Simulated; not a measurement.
**N2 (quintet): correlated methods under varied settings**

What do other methods and options give for N2 (quintet) at this geometry, and how long do they take?

Method: the settings change from run to run; program: unnamed code, Gaussian basis.

18 further runs of the same task are left out: 8 that didn't finish, 10 set aside as unsound or not needed.

## (1) The system

The geometry is a PBE0/def2-TZVP stationary point (not a proven minimum) of the parent state, kept for this charge and spin.

2 atoms, charge 0, spin multiplicity 5.

Atoms are counted from 1 here; the program's logs count them from 0.

Bond lengths: N1–N2 1.266 Å.

As a file:

```
atom   x (Å)   y (Å)   z (Å)
  N1  0.0000  0.0000  0.0000
  N2  0.0000  0.0000  1.2663
```

## (2) NEVPT2(10,7)/def2-SVPD

in.yaml

```yaml
crystal:
  periodic: [false, false, false]
  atoms:
    - {symbol: N, position_ang: [0.000000, 0.000000, 0.000000]}
    - {symbol: N, position_ang: [0.000000, 0.000000, 1.266308]}
basis:
  gaussian: {orbitals: def2-SVPD, fitting: {mean_field: def2-universal-jkfit}}
magnetization: {spin_polarized: false, initial_magnetization: 4}
correlation: {method: sc_nevpt2, electrons: outside_noble_gas, active_space: {window: {electrons: 10, orbitals: 7}, states: [{multiplicity: 5, weights: [0.5, 0.5, 0.5, 0.5]}], root: 2}}
scf: {lower_state_search: off}
```

Started as:

```
dft run in.yaml --threads 1 --pin off --events-out ev --progress --plain --max-ram 2393MiB
```

Output:

```text
Functional definition: HF
  name "HF"
  cite "Fock, Z. Phys. 61, 126 (1930) doi:10.1007/BF01340294"
  parent pbe
  exchange = exact_x
  correlation = 0
these checks for a lower state are left out or cut short: stability, starts, cluster_reference, orbital_swaps, neighbouring_geometries, increment
154 factors; integrals over basis functions are off by at most 2.3e-1 eV
mean field evaluation 1: about -2951.3153 eV, gradient 1.3e1 eV
mean field evaluation 2: about -2952.0653 eV, gradient 6.0e0 eV
mean field evaluation 4: about -2952.1653 eV, gradient 7.7e-2 eV
mean field -2952.16530495 eV, -108.4900739073 hartree, gradient 1.6e-6 eV, S^2 6.000000; 0 other end points of the search recorded, 0 dependent functions left out
reference -2952.16530495 eV, -108.4900739073 hartree; 9, 5 occupied and 31, 35 virtual orbitals, 154 factors
state -2953.85818132 eV, -108.5522859667 hartree
state -2952.69115653 eV, -108.5093985964 hartree
state -2952.64113338 eV, -108.5075602798 hartree
state -2949.07280877 eV, -108.3764267688 hartree
state -2953.85818132 eV, -108.5522859667 hartree; corrected -2958.85044303 eV, -108.7357482004 hartree
state -2952.69115653 eV, -108.5093985964 hartree; corrected -2958.31339776 eV, -108.7160121509 hartree
state -2952.64113338 eV, -108.5075602798 hartree; corrected -2958.30334191 eV, -108.7156426051 hartree
state -2949.07280877 eV, -108.3764267688 hartree; corrected -2954.36802579 eV, -108.5710224053 hartree
Total energy: -2958.30334191 eV, -108.7156426051 hartree
Checks for a lower state left out: stability, starts, cluster_reference, orbital_swaps, neighbouring_geometries, increment
```

Run time: 0.18 s. Hardware: 1 thread of Arm Neoverse V2, shared host.

From the report: 5 determinants; active occupations (of the averaged states) 2.00, 1.79, 1.47, 1.43, 1.24, 1.07, 1.01.

## (3) CASSCF(10,8)/6-31G

in.yaml

```yaml
crystal:
  periodic: [false, false, false]
  atoms:
    - {symbol: N, position_ang: [0.000000, 0.000000, 0.000000]}
    - {symbol: N, position_ang: [0.000000, 0.000000, 1.266308]}
basis:
  gaussian: {orbitals: 6-31G}
magnetization: {spin_polarized: false, initial_magnetization: 4}
correlation: {active_space: {window: {electrons: 10, orbitals: 8}}}
```

The command is unchanged.

Output:

```text
Functional definition: HF
  name "HF"
  cite "Fock, Z. Phys. 61, 126 (1930) doi:10.1007/BF01340294"
  parent pbe
  exchange = exact_x
  correlation = 0
269 factors; integrals over basis functions are off by at most 5.2e-5 eV
mean field evaluation 1: about -2952.9151 eV, gradient 1.3e1 eV
mean field evaluation 2: about -2952.9246 eV, gradient 1.3e1 eV
mean field evaluation 4: about -2953.7087 eV, gradient 6.9e-1 eV
mean field evaluation 8: about -2953.7105 eV, gradient 2.5e-4 eV
mean field evaluation 16: about -2955.0977 eV, gradient 5.2e-2 eV
mean field evaluation 32: about -2955.0955 eV, gradient 1.2e-1 eV
mean field -2955.09555073 eV, -108.5977584538 hartree, gradient 2.4e-6 eV, S^2 6.000000; 5 other end points of the search recorded, 0 dependent functions left out
reference -2955.09555073 eV, -108.5977584538 hartree; 9, 5 occupied and 9, 13 virtual orbitals, 269 factors
state -2955.96922866 eV, -108.6298655252 hartree
Total energy: -2955.96922866 eV, -108.6298655252 hartree
```

It took 0.39 s on 1 thread of Arm Neoverse V2, shared host.

From the report: 448 determinants; active occupations 2.00, 1.99, 1.98, 1.00, 1.00, 1.00, 1.00, 0.03.

## (4) CASSCF(4,5)/6-31G

Edit in.yaml of step 3 so:

```diff
@@ -8,2 +8,2 @@
 magnetization: {spin_polarized: false, initial_magnetization: 4}
-correlation: {active_space: {window: {electrons: 10, orbitals: 8}}}
+correlation: {active_space: {window: {electrons: 4, orbitals: 5}}}
```

The command is unchanged.

Output:

```text
Functional definition: HF
  name "HF"
  cite "Fock, Z. Phys. 61, 126 (1930) doi:10.1007/BF01340294"
  parent pbe
  exchange = exact_x
  correlation = 0
269 factors; integrals over basis functions are off by at most 5.2e-5 eV
mean field evaluation 1: about -2952.9151 eV, gradient 1.3e1 eV
mean field evaluation 2: about -2952.9246 eV, gradient 1.3e1 eV
mean field evaluation 4: about -2953.7087 eV, gradient 6.9e-1 eV
mean field evaluation 8: about -2953.7105 eV, gradient 2.5e-4 eV
mean field evaluation 16: about -2955.0977 eV, gradient 5.2e-2 eV
mean field evaluation 32: about -2955.0955 eV, gradient 1.2e-1 eV
mean field -2955.09555073 eV, -108.5977584538 hartree, gradient 2.4e-6 eV, S^2 6.000000; 5 other end points of the search recorded, 0 dependent functions left out
reference -2955.09555073 eV, -108.5977584538 hartree; 9, 5 occupied and 9, 13 virtual orbitals, 269 factors
state -2955.09555073 eV, -108.5977584538 hartree
Total energy: -2955.09555073 eV, -108.5977584538 hartree
```

Run time: 0.24 s. Hardware: 1 thread of Arm Neoverse V2, shared host.

From the report: 5 determinants; active occupations 1.00, 1.00, 1.00, 1.00, 0.00. With so small a space the active step adds no correlation: the energy is the mean field's.

## (5) BCCD on ROHF/6-31G

Edit in.yaml of step 4 so:

```diff
@@ -8,2 +8,3 @@
 magnetization: {spin_polarized: false, initial_magnetization: 4}
-correlation: {active_space: {window: {electrons: 4, orbitals: 5}}}
+correlation: {method: bccd, electrons: valence, diis_vectors: 12}
+scf: {lower_state_search: light}
```

Launched as before.

Output, cut to the lines that bear on the results:

```text
Functional definition: HF
  name "HF"
  cite "Fock, Z. Phys. 61, 126 (1930) doi:10.1007/BF01340294"
  parent pbe
[...]
269 factors; integrals over basis functions are off by at most 5.2e-5 eV
[...]
mean field -2955.09555073 eV, -108.5977584538 hartree, gradient 2.3e-6 eV, S^2 6.000000; 6 other end points of the search recorded, 0 dependent functions left out
[...]
determinant -2955.09555073 eV, -108.5977584538 hartree, with singles and doubles -2958.25787233 eV, -108.7139716291 hartree
determinant -2953.71053886 eV, -108.5468602062 hartree, with singles and doubles -2957.83866967 eV, -108.6985662154 hartree
determinant -2955.09555073 eV, -108.5977584538 hartree, with singles and doubles -2958.25799334 eV, -108.7139760760 hartree
determinant -2953.71053886 eV, -108.5468602062 hartree, with singles and doubles -2957.83877745 eV, -108.6985701761 hartree
2 core orbitals not correlated: weight in the atoms' cores, before any rotation towards them, 1.000 or more for the frozen orbitals, at most 0.000 for the correlated occupied ones
reference -2955.09555073 eV, -108.5977584538 hartree; 7, 3 occupied and 9, 13 virtual orbitals, 269 factors
second order -2.43048661 eV of doubles, -0.14507731 eV of singles
cycle   1  -3.16311569 eV  change   -6.7e-4 eV  update   2.5e-3
[...]
cycle   6  -3.16100648 eV  change    1.1e-5 eV  update   6.3e-6
Total energy: -2958.25655722 eV, -108.7139232995 hartree
```

Wall time 0.42 s (1 thread of Arm Neoverse V2, shared host).

From the report: correlation -3.1610 eV; largest double amplitude 0.04.

## (6) BCCD(T) on ROHF/6-31G

Edit in.yaml of step 5 so:

```diff
@@ -8,3 +8,3 @@
 magnetization: {spin_polarized: false, initial_magnetization: 4}
-correlation: {method: bccd, electrons: valence, diis_vectors: 12}
-scf: {lower_state_search: light}
+correlation: {method: bccd_t, electrons: all}
+output: {forces: true}
```

Same command.

Output, cut to the lines that bear on the results:

```text
Functional definition: HF
  name "HF"
  cite "Fock, Z. Phys. 61, 126 (1930) doi:10.1007/BF01340294"
  parent pbe
[...]
269 factors; integrals over basis functions are off by at most 5.2e-5 eV
[...]
mean field -2955.09555073 eV, -108.5977584538 hartree, gradient 2.3e-6 eV, S^2 6.000000; 6 other end points of the search recorded, 0 dependent functions left out
[...]
determinant -2955.09555073 eV, -108.5977584538 hartree, with singles and doubles -2958.30888889 eV, -108.7158464529 hartree
determinant -2953.71053886 eV, -108.5468602062 hartree, with singles and doubles -2957.89024092 eV, -108.7004614239 hartree
determinant -2955.09555073 eV, -108.5977584538 hartree, with singles and doubles -2958.30901047 eV, -108.7158509208 hartree
determinant -2953.71053886 eV, -108.5468602062 hartree, with singles and doubles -2957.89034437 eV, -108.7004652255 hartree
[...]
reference -2955.09555073 eV, -108.5977584538 hartree; 9, 5 occupied and 9, 13 virtual orbitals, 269 factors
second order -2.48403268 eV of doubles, -0.14759533 eV of singles
cycle   1  -3.21411019 eV  change   -6.5e-4 eV  update   2.5e-3
[...]
cycle   9  -3.21198033 eV  change    2.1e-7 eV  update   2.6e-7
perturbative correction -0.03169392 eV, -0.0011647302 hartree
[...]
Total energy: -2958.33922499 eV, -108.7169612839 hartree
Atom 0 at     0.000000     0.000000     0.000000 Å, force     0.000000     0.000000   -18.154169 eV/Å
Atom 1 at     0.000000     0.000000     1.266308 Å, force     0.000000    -0.000000    18.154169 eV/Å
Dipole moment:     0.000000    -0.000000    -0.000000 e Å
```

It took 0.9 s on 1 thread of Arm Neoverse V2, shared host.

From the report: correlation -3.2437 eV; largest double amplitude 0.04.

## (7) CCSD/aug-cc-pVDZ

in.yaml

```yaml
crystal:
  periodic: [false, false, false]
  atoms:
    - {symbol: N, position_ang: [0.000000, 0.000000, 0.000000]}
    - {symbol: N, position_ang: [0.000000, 0.000000, 1.266308]}
basis:
  gaussian: {orbitals: aug-cc-pVDZ}
magnetization: {spin_polarized: true, initial_magnetization: 4}
hamiltonian: {xc: {name: r2SCAN}}
correlation: {method: ccsd, electrons: outside_noble_gas, diis_vectors: 2}
```

Same command.

Output, cut to the lines that bear on the results:

```text
Functional definition: r2SCAN
  name "r2SCAN"
  cite "Furness, Kaplan, Ning, Perdew & Sun, J. Phys. Chem. Lett. 11, 8208 (2020) doi:10.1021/acs.jpclett.0c02405"
  cite "Furness, Kaplan, Ning, Perdew & Sun, J. Phys. Chem. Lett. 11, 9248 (2020) doi:10.1021/acs.jpclett.0c03077"
  parent r2scan
[...]
462 factors; integrals over basis functions are off by at most 1.2e-3 eV
[...]
mean field -2968.59981367 eV, -109.0940309631 hartree, gradient 1.4e-6 eV, S^2 6.019641; 8 other end points of the search recorded, 0 dependent functions left out
2 core orbitals not correlated: weight in the atoms' cores, before any rotation towards them, 1.000 or more for the frozen orbitals, at most 0.000 for the correlated occupied ones
reference -2957.12568175 eV, -108.6723643927 hartree; 7, 3 occupied and 37, 41 virtual orbitals, 462 factors
second order -5.06106623 eV of doubles, -0.08060248 eV of singles
cycle   1  -5.73126757 eV  change   -5.9e-1 eV  update   4.7e-2
[...]
cycle  12  -5.95834803 eV  change    7.6e-6 eV  update   8.0e-6
Total energy: -2963.08402979 eV, -108.8913296442 hartree
```

It took 5.5 s on 1 thread of Arm Neoverse V2, shared host.

From the report: ⟨S²⟩ of the determinant 6.020 (pure quintet: 6.00); correlation -5.9583 eV; T1 0.007; largest double amplitude 0.04. The orbitals are Kohn-Sham ones, so correlation energy and T1 don't compare with those on Hartree-Fock orbitals.

## (8) The runs in one table

Where basis and cores are those of an earlier FCI/6-31G run (-2958.2988 eV), and the state is the same kind, the miss against it is given.

```
                                                level         correlated  functions  energy (eV)  from FCI (meV)    time
NEVPT2(10,7)/def2-SVPD (excited root 2 of an average)  outside noble gas         40   -2958.3033                  0.18 s
                                   CASSCF(10,8)/6-31G                            18   -2955.9692          2329.6  0.39 s
                                    CASSCF(4,5)/6-31G                            18   -2955.0956          3203.3  0.24 s
                                   BCCD on ROHF/6-31G            valence         18   -2958.2566            42.3  0.42 s
                                BCCD(T) on ROHF/6-31G                all         18   -2958.3392                   0.9 s
                CCSD/aug-cc-pVDZ (on r2SCAN orbitals)  outside noble gas         46   -2963.0840                   5.5 s
```

## (9) Summary of results

| quantity | value |
| --- | --- |
| runs | 6 |
| quickest | NEVPT2(10,7)/def2-SVPD (excited root 2 of an average), 0.18 s |
| slowest | CCSD/aug-cc-pVDZ (on r2SCAN orbitals), 5.5 s |

What this shows: Total energies in different bases, with other cores or another treatment of relativity can't be set against each other. CCSD/aug-cc-pVDZ (on r2SCAN orbitals) took 31 times as long as NEVPT2(10,7)/def2-SVPD (excited root 2 of an average); the jobs differ in more than the method. Hartree-Fock, CASSCF and CASCI lack dynamic correlation by design.
